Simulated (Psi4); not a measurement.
**PBE0/cc-pVTZ run of HF (hydrogen fluoride)**

What is the vertical singlet–triplet gap of HF (hydrogen fluoride) at PBE0/cc-pVTZ? 

Program for the calculation: Psi4 1.11.

1 further run of the same task is left out (set aside as unsound or not needed).

**The experiment to reproduce.**

NIST CCCBDB quotes, for the gas: dipole moment 1.82 D.

How close the calculation comes is told below.

**1. The molecule**

HF has 2 atoms, charge 0, and is taken as a singlet. As SMILES, `F`. Geometry: relaxed at PBE0-D4/def2-TZVP.

Bond lengths: F1–H2 0.920 Å.

**2. Energy and forces at PBE0/cc-pVTZ**

calc.dat reads:

```
memory 1.6 GB

molecule m {
  F
  H 1 R2

  R2 = 0.919961
  symmetry c1
}

set {
  basis                cc-pVTZ
  reference            rks
  puream               true
  e_convergence        1e-09
  d_convergence        1e-08
  scf_type             pk
  dft_radial_points    99
  dft_spherical_points 590
}

energy_value, wavefunction = gradient("pbe0", return_wfn=True)
oeprop(wavefunction, "WIBERG_LOWDIN_INDICES", "MULLIKEN_CHARGES", "LOWDIN_CHARGES")
```

On the command line:

```sh
$ psi4 calc.dat calc.out -n 1
```

calc.out:

```text
[...]
  Running in c1 symmetry.
[...]
  Nuclear repulsion =    5.176953040433236
[...]
  Multiplicity = 1
[...]
  Nalpha       = 5
  Nbeta        = 5
[...]
    Number of basis functions: 44
[...]
   @RKS iter   1:  -100.33428572174698   -2.16639e-01   9.45236e-03 ADIIS/DIIS
[...]
   @RKS iter   8:  -100.38528226352136   -1.09424e-12   1.49599e-09 DIIS
[...]
    Orbital Energies [Eh]
    ---------------------
    Doubly Occupied:
       1A    -24.750863     2A     -1.222622     3A     -0.557252
       4A     -0.420495     5A     -0.420495
[...]
  @RKS Final Energy:  -100.38528226352136
   => Energetics <=
    Nuclear Repulsion Energy =              5.1769530404332356
    One-Electron Energy =                -150.5842432656149583
    Two-Electron Energy =                  53.1639817156312375
    DFT Exchange-Correlation Energy =      -8.1419737539708734
    Empirical Dispersion Energy =           0.0000000000000000
    VV10 Nonlocal Energy =                  0.0000000000000000
    Total Energy =                       -100.3852822635213613
[...]
 Multipole Moments:
 ------------------------------------------------------------------------------------
     Multipole            Electronic (a.u.)      Nuclear  (a.u.)        Total (a.u.)
 ------------------------------------------------------------------------------------
 L = 1.  Multiply by 2.5417464519 to convert [e a0] to [Debye]
 Dipole X            :         -0.0000000            0.0000000           -0.0000000
 Dipole Y            :          0.0000000            0.0000000            0.0000000
 Dipole Z            :         -0.1423774            0.8627081            0.7203307
 Magnitude           :                                                    0.7203307
[...]
  -Total Gradient:
     Atom            X                  Y                   Z
    ------   -----------------  -----------------  -----------------
       1       -0.000000000000    -0.000000000000    -0.002368500611
       2       -0.000000000000    -0.000000000000     0.002368583014
[...]
  Mulliken Charges: (a.u.)
   Center  Symbol    Alpha    Beta     Spin     Total
       1     F     4.65901  4.65901  0.00000 -0.31801
       2     H     0.34099  0.34099  0.00000  0.31801
   Total alpha =  5.00000, Total beta =  5.00000, Total charge = -0.00000
  Lowdin Charges: (a.u.)
   Center  Symbol    Alpha    Beta     Spin     Total
       1     F     4.36943  4.36943  0.00000  0.26114
       2     H     0.63057  0.63057  0.00000 -0.26114
  Total alpha =  5.00000, Total beta =  5.00000, Total charge = -0.00000
[...]
```

It took 3.3 s on 1 thread of Intel Xeon 6975P-C (Granite Rapids), shared host; peak memory 0.37 GiB.

**3. The triplet, same level**

job.json reads:

```json
{
 "schema_name": "qcschema_input",
 "schema_version": 1,
 "molecule": {
  "schema_name": "qcschema_molecule",
  "schema_version": 2,
  "symbols": ["F", "H"],
  "geometry": [-0.73699319, 0.2732544, -0.37114221, 0.73699319, -0.2732544, 0.37114221],
  "molecular_charge": 0,
  "molecular_multiplicity": 3,
  "fix_symmetry": "c1",
  "fix_com": true,
  "fix_orientation": true
 },
 "driver": "gradient",
 "model": {
  "method": "pbe0",
  "basis": "cc-pVTZ"
 },
 "keywords": {
  "reference": "uks",
  "puream": true,
  "e_convergence": 1e-09,
  "d_convergence": 1e-08,
  "scf_type": "pk",
  "dft_radial_points": 99,
  "dft_spherical_points": 590,
  "maxiter": 100,
  "scf_properties": ["QUADRUPOLE", "WIBERG_LOWDIN_INDICES", "MULLIKEN_CHARGES"]
 }
}
```

On the command line:

```sh
$ psi4 --qcschema job.json -n 1 --memory 1600MB
```

stdout (excerpt; [...] marks lines left out):

```text
[...]
  Running in c1 symmetry.
[...]
  Nuclear repulsion =    5.176952304055543
[...]
  Multiplicity = 3
[...]
  Nalpha       = 6
  Nbeta        = 4
[...]
    Number of basis functions: 44
[...]
   @UKS iter   1:  -100.00376181607760    1.13885e-01   4.27318e-03 ADIIS/DIIS
[...]
   @UKS iter   9:  -100.01565568995497   -7.10543e-14   1.71016e-09 DIIS
[...]
   @S^2 Observed:                2.001577119E+00
[...]
  @UKS Final Energy:  -100.01565568995497
   => Energetics <=
    Nuclear Repulsion Energy =              5.1769523040555434
    One-Electron Energy =                -148.0749726618357727
    Two-Electron Energy =                  50.9038619478600438
    DFT Exchange-Correlation Energy =      -8.0214972800347599
    Empirical Dispersion Energy =           0.0000000000000000
    VV10 Nonlocal Energy =                  0.0000000000000000
    Total Energy =                       -100.0156556899549685
[...]
 Multipole Moments:
 ------------------------------------------------------------------------------------
     Multipole            Electronic (a.u.)      Nuclear  (a.u.)        Total (a.u.)
 ------------------------------------------------------------------------------------
 L = 1.  Multiply by 2.5417464519 to convert [e a0] to [Debye]
 Dipole X            :          5.1118001           -5.8959455           -0.7841454
 Dipole Y            :         -1.8952982            2.1860352            0.2907370
 Dipole Z            :          2.5742501           -2.9691377           -0.3948876
 Magnitude           :                                                    0.9248504
 L = 2.  Multiply by 1.3450342976 to convert [e a0^2] to [Debye ang]
 Quadrupole XX       :        -11.5164680            5.4315896           -6.0848783
 Quadrupole XY       :          2.2970034           -2.0138663            0.2831371
[...]
  Mulliken Charges: (a.u.)
   Center  Symbol    Alpha    Beta     Spin     Total
[...]
  -Total Gradient:
     Atom            X                  Y                   Z
    ------   -----------------  -----------------  -----------------
       1        0.202575847618    -0.075108891705     0.102015118725
       2       -0.202575822755     0.075108882487    -0.102015106204
[...]
```

The result, in JSON:

```text
{
 "driver": "gradient",
 "model": {
  "method": "pbe0",
  "basis": "cc-pVTZ"
 },
 "success": true,
 "return_result": [0.20257584761800382, -0.07510889170541787, 0.10201511872525346, -0.2025758227547821, 0.0751088824869159, -0.10201510620442135],
 "properties": {
  "calcinfo_nbasis": 44,
  "calcinfo_nmo": 44,
  "calcinfo_nalpha": 6,
  "calcinfo_nbeta": 4,
  "calcinfo_natom": 2,
  "nuclear_repulsion_energy": 5.176952304055543,
  "return_energy": -100.01565568995497,
  "return_gradient": [0.20257584761800382, -0.07510889170541787, 0.10201511872525346, -0.2025758227547821, 0.0751088824869159, -0.10201510620442135],
  "scf_one_electron_energy": -148.07497266183577,
  "scf_two_electron_energy": 50.903861947860044,
  "scf_xc_energy": -8.02149728003476,
  "scf_dipole_moment": [-0.7841454081140249, 0.2907369917583007, -0.39488758332868024],
  "scf_total_energy": -100.01565568995497,
  "scf_total_gradient": [0.20257584761800382, -0.07510889170541787, 0.10201511872525346, -0.2025758227547821, 0.0751088824869159, -0.10201510620442135],
  "scf_iterations": 9
 }
}
```

It took 4.5 s on 1 thread of Intel Xeon 6975P-C (Granite Rapids), shared host; peak memory 0.38 GiB.

**4. Outcome**

Level: PBE0/cc-pVTZ.

| quantity | value |
| --- | --- |
| singlet: total energy | -100.38528 Eh |
| singlet: dipole moment | 1.83 D |
| singlet: HOMO energy | -11.44 eV |
| singlet: LUMO energy | 1.13 eV |
| singlet: HOMO–LUMO gap | 12.57 eV |
| singlet: largest force on an atom | 0.122 eV/Å |
| triplet: total energy | -100.01566 Eh |
| triplet: dipole moment | 2.35 D |
| triplet: HOMO energy (highest over α and β) | -3.02 eV |
| triplet: ⟨S²⟩ | 2.002 |
| triplet: largest force on an atom | 12.286 eV/Å |
| vertical energy of the triplet above the singlet | 10.058 eV |

In words: At this shape the triplet lies 10.06 eV (232 kcal/mol) above the singlet. At PBE0/cc-pVTZ: The measured dipole moment is 1.82 D (NIST CCCBDB); the computed value is 0.01 D (0.6 %) too high.
